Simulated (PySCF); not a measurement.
# One shape, several levels: BHF2 (SMILES FBF)

Aim: a comparison of 6 runs (B2PLYP/STO-3G, PBE/STO-3G, PBE0/STO-3G, CCSDT/STO-3G, CCSDTQ/STO-3G, FCI/STO-3G) of BHF2. The job is set up through a Python script.

The calculation is run with PySCF 2.14.0.

2 further runs of the same task are left out: 2 set aside as unsound or not needed.

### 1 The molecule

BHF2: 4 atoms, total charge 0, spin state singlet. SMILES: `FBF`. The coordinates come from a PBE0-D4/def2-TZVP relaxation.

Bond lengths: F1–B2 1.313 Å, B2–F3 1.313 Å, B2–H4 1.191 Å. Angles: F1–B2–F3 118.1°, F1–B2–H4 121.0°, F3–B2–H4 121.0°.

### 2 The energy at B2PLYP/STO-3G (run 1)

File job.py:

```python
# FBF
from pyscf import gto, dft, mp

mol = gto.Mole()
mol.atom = '''
F      1.154300     0.456900    -0.361900
B     -0.001900    -0.031000     0.025200
F     -1.095400     0.528700    -0.438900
H     -0.057000    -0.954600     0.775600
'''
mol.basis = 'sto-3g'
mol.verbose = 3
mol.max_memory = 1860
mol.build()

ks = dft.RKS(mol, xc='0.53*HF + 0.47*B88, 0.73*LYP')
ks.conv_tol = 1e-10
ks.grids.level = 5
ks.kernel()
if not ks.converged:
    ks = ks.newton().run(ks.mo_coeff, ks.mo_occ)

pt = mp.MP2(ks, frozen=3).run()
etot = ks.e_tot + 0.27 * pt.e_corr
print('PT2 part  %.8f' % (0.27 * pt.e_corr))
print(f'total energy: {etot:.8f} hartree')
```

Launch:

```sh
$ OMP_NUM_THREADS=1 python job.py
```

Output:

```text
converged SCF energy = -221.739917950078
E(RMP2) = -221.859481407534  E_corr = -0.119563457456655
E(SCS-RMP2) = -221.860350923781  E_corr = -0.120432973703025
PT2 part  -0.03228213
total energy: -221.77220008 hartree
```

Run time: 3.3 s. Hardware: 1 thread of Arm Neoverse N1, shared host; peak memory 0.18 GiB.

### 3 The energy at PBE/STO-3G (run 2)

File calc.py:

```python
# FBF
from pyscf import gto, dft

mol = gto.M(
    atom=[
    ('F', (1.154300, 0.456900, -0.361900)),
    ('B', (-0.001900, -0.031000, 0.025200)),
    ('F', (-1.095400, 0.528700, -0.438900)),
    ('H', (-0.057000, -0.954600, 0.775600)),
],
    verbose=4,
    basis='sto-3g',
    max_memory=1860,
)

mf = dft.RKS(mol, xc='pbe')
mf.grids.level = 5
mf.conv_tol = 1e-10
mf.kernel()
if not mf.converged:
    mf = mf.newton().run(mf.mo_coeff, mf.mo_occ)

e_tot = mf.e_tot
print(f'total energy: {e_tot:.8f} hartree')
```

Launch:

```sh
$ OMP_NUM_THREADS=1 python calc.py
```

Output:

```text
PySCF version 2.14.0

[INPUT] num. atoms = 4
[INPUT] num. electrons = 24
[INPUT] charge = 0
[INPUT] spin (= nelec alpha-beta = 2S) = 0
[INPUT] symmetry False subgroup None
[INPUT] Mole.unit = angstrom
[INPUT] Symbol           X                Y                Z      unit          X                Y                Z       unit  Magmom
[INPUT]  1 F      1.154300000000   0.456900000000  -0.361900000000 AA    2.181310865585   0.863415866314  -0.683891884480 Bohr   0.0
[INPUT]  2 B     -0.001900000000  -0.031000000000   0.025200000000 AA   -0.003590479637  -0.058581509862   0.047621098339 Bohr   0.0
[INPUT]  3 F     -1.095400000000   0.528700000000  -0.438900000000 AA   -2.070005996849   0.999098202058  -0.829400796072 Bohr   0.0
[INPUT]  4 H     -0.057000000000  -0.954600000000   0.775600000000 AA   -0.107714389100  -1.803932558510   1.465671582213 Bohr   0.0

nuclear repulsion = 61.8885547887802
number of shells = 10
number of NR pGTOs = 48
number of NR cGTOs = 16
basis = sto-3g
ecp = {}

******** <class 'pyscf.dft.rks.RKS'> ********
method = RKS
initial guess = minao
damping factor = 0
level_shift factor = 0
DIIS = <class 'pyscf.scf.diis.CDIIS'>
diis_start_cycle = 1
diis_space = 8
diis_damp = 0
SCF conv_tol = 1e-10
SCF conv_tol_grad = None
SCF max_cycles = 50
direct_scf = True
direct_scf_tol = 1e-13
XC library pyscf.dft.libxc version 7.0.0
    S. Lehtola, C. Steigemann, M. J.T. Oliveira, and M. A.L. Marques.,  SoftwareX 7, 1–5 (2018)
XC functionals = pbe
    J. P. Perdew, K. Burke, and M. Ernzerhof.,  Phys. Rev. Lett. 77, 3865 (1996)
    J. P. Perdew, K. Burke, and M. Ernzerhof.,  Phys. Rev. Lett. 78, 1396 (1997)
    J. P. Perdew, K. Burke, and M. Ernzerhof.,  Phys. Rev. Lett. 77, 3865 (1996)
    J. P. Perdew, K. Burke, and M. Ernzerhof.,  Phys. Rev. Lett. 78, 1396 (1997)
radial grids:
    Treutler-Ahlrichs [JCP 102, 346 (1995); DOI:10.1063/1.469408] (M4) radial grids

becke partition: Becke, JCP 88, 2547 (1988); DOI:10.1063/1.454033
pruning grids: <function nwchem_prune>
grids dens level: 5
symmetrized grids: False
atomic radii adjust function: <function treutler_atomic_radii_adjust>
small_rho_cutoff = 0
Set gradient conv threshold to 1e-05
Initial guess from minao.
tot grids = 154456
init E= -221.984344868893
  HOMO = -0.343964349798278  LUMO = 0.00291175677438199  gap/eV = 9.43898
cycle= 1 E= -221.712123486696  delta_E= 0.272  |g|= 0.48  |ddm|= 2.42
  HOMO = -0.0765250308408375  LUMO = 0.101092960714285  gap/eV = 4.83323
cycle= 2 E= -221.559154737485  delta_E= 0.153  |g|= 0.885  |ddm|= 1.64
  HOMO = -0.163132969697197  LUMO = 0.103117428340776  gap/eV = 7.24504
cycle= 3 E= -221.799161020659  delta_E= -0.24  |g|= 0.018  |ddm|= 0.996
  HOMO = -0.165121756875153  LUMO = 0.102261528492649  gap/eV = 7.27587
cycle= 4 E= -221.799255721805  delta_E= -9.47e-05  |g|= 0.00448  |ddm|= 0.0238
  HOMO = -0.16582409417036  LUMO = 0.101368562956494  gap/eV = 7.27068
cycle= 5 E= -221.799262972401  delta_E= -7.25e-06  |g|= 0.000995  |ddm|= 0.00677
  HOMO = -0.165896813392669  LUMO = 0.101339785250058  gap/eV = 7.27188
cycle= 6 E= -221.799263169207  delta_E= -1.97e-07  |g|= 0.000627  |ddm|= 0.00159
  HOMO = -0.165922934574371  LUMO = 0.101335615101401  gap/eV = 7.27248
cycle= 7 E= -221.79926330238  delta_E= -1.33e-07  |g|= 3.81e-06  |ddm|= 0.000816
  HOMO = -0.165922000067065  LUMO = 0.101338007113162  gap/eV = 7.27252
cycle= 8 E= -221.799263302386  delta_E= -6.03e-12  |g|= 4.54e-07  |ddm|= 6.79e-06
  HOMO = -0.165922120598617  LUMO = 0.101338015776472  gap/eV = 7.27252
Extra cycle  E= -221.799263302385  delta_E= 3.98e-13  |g|= 6.66e-07  |ddm|= 1.34e-06
converged SCF energy = -221.799263302385
total energy: -221.79926330 hartree
```

It took 3.3 s on 1 thread of Arm Neoverse N1, shared host; peak memory 0.18 GiB.

Runs 3 to 5 aren't shown in full; the table further down has their settings and results.

### 4 A single-point energy at FCI/STO-3G (run 6)

File input.xyz:

```xyz
4

F      1.154300     0.456900    -0.361900
B     -0.001900    -0.031000     0.025200
F     -1.095400     0.528700    -0.438900
H     -0.057000    -0.954600     0.775600
```

File calc.py:

```python
from pyscf import gto, scf, mcscf
from pyscf import fci

mol = gto.M(
    atom='input.xyz',
    spin=0,
    basis='sto-3g',
    max_memory=1860,
    verbose=3,
)

hf = scf.RHF(mol)
hf.conv_tol = 1e-10
hf.kernel()
if not hf.converged:
    hf = hf.newton().run(hf.mo_coeff, hf.mo_occ)

cas = mcscf.CASCI(hf, hf.mo_coeff.shape[-1] - 3, (mol.nelec[0] - 3, mol.nelec[1] - 3))  # full CI above the frozen core
cas.fcisolver = fci.direct_spin0.FCI(mol)  # even spin states alone
cas.kernel()
print('<S^2> = %.4f' % cas.fcisolver.spin_square(cas.ci, cas.ncas, cas.nelecas)[0])
e_tot = cas.e_tot
print('E(%s) = %.9f' % ('FCI', e_tot))
```

Launch:

```sh
$ OMP_NUM_THREADS=1 python calc.py
```

Output:

```text
converged SCF energy = -221.134594285724
CASCI E = -221.237327216073  E(CI) = -83.3787548931067  S^2 = 0.0000000
<S^2> = 0.0000
E(FCI) = -221.237327216
```

It took 12 s on 1 thread of Arm Neoverse N1, shared host; peak memory 0.23 GiB.

### 5 All runs side by side

| run | level | frozen core orbitals | integration grid | energy (Eh) | dipole moment (D) of the reference | HOMO energy (eV) | LUMO energy (eV) | wall time |
| --- | --- | --- | --- | --- | --- | --- | --- | --- |
| 1 | B2PLYP/STO-3G | 3 | 5 | -221.772200 | 0.04 | -8.51 | 5.49 | 3.3 s |
| 2 | PBE/STO-3G | – | 5 | -221.799263 | 0.36 | -4.51 | 2.76 | 3.3 s |
| 3 | PBE0/STO-3G | – | 5 | -221.839780 | 0.14 | -6.59 | 3.82 | 3.3 s |
| 4 | CCSDT/STO-3G | 3 | – | -221.237412 | 0.34 | -11.59 | 8.42 | 2 s |
| 5 | CCSDTQ/STO-3G | 3 | – | -221.237408 | 0.34 | -11.59 | 8.42 | 28 s |
| 6 | FCI/STO-3G | 3 | – | -221.237327 | 0.34 | -11.59 | 8.42 | 12 s |

### 6 Results

| quantity | value |
| --- | --- |
| run 6: total energy | -221.23733 Eh |
| run 6: dipole moment (Hartree–Fock density) | 0.34 D |
| run 6: HOMO energy (Hartree–Fock orbitals) | -11.59 eV |
| run 6: LUMO energy (Hartree–Fock orbitals) | 8.42 eV |
| run 6: HOMO–LUMO gap (Hartree–Fock orbitals) | 20.00 eV |
| run 6: correlation energy (3 core orbitals frozen) | -102.7 mEh |

**Reading.** Against full CI in this basis: CCSDT -0.1 mEh; CCSDTQ -0.1 mEh. Over runs 1, 2, 3 the dipole moment (its size) runs from 0.04 D (B2PLYP/STO-3G) to 0.36 D (PBE/STO-3G). The two dipoles point in opposite directions. A double hybrid's value is that of its SCF part. Over runs 1, 2, 3 the HOMO–LUMO gap runs from 7.27 eV (PBE/STO-3G) to 14.00 eV (B2PLYP/STO-3G). Totals of different functionals can't be ranked against each other. In runs 1, 2, 3, 4, 5, 6 the basis is minimal, so the values are rough. All runs together took 52 s, the longest 28 s.
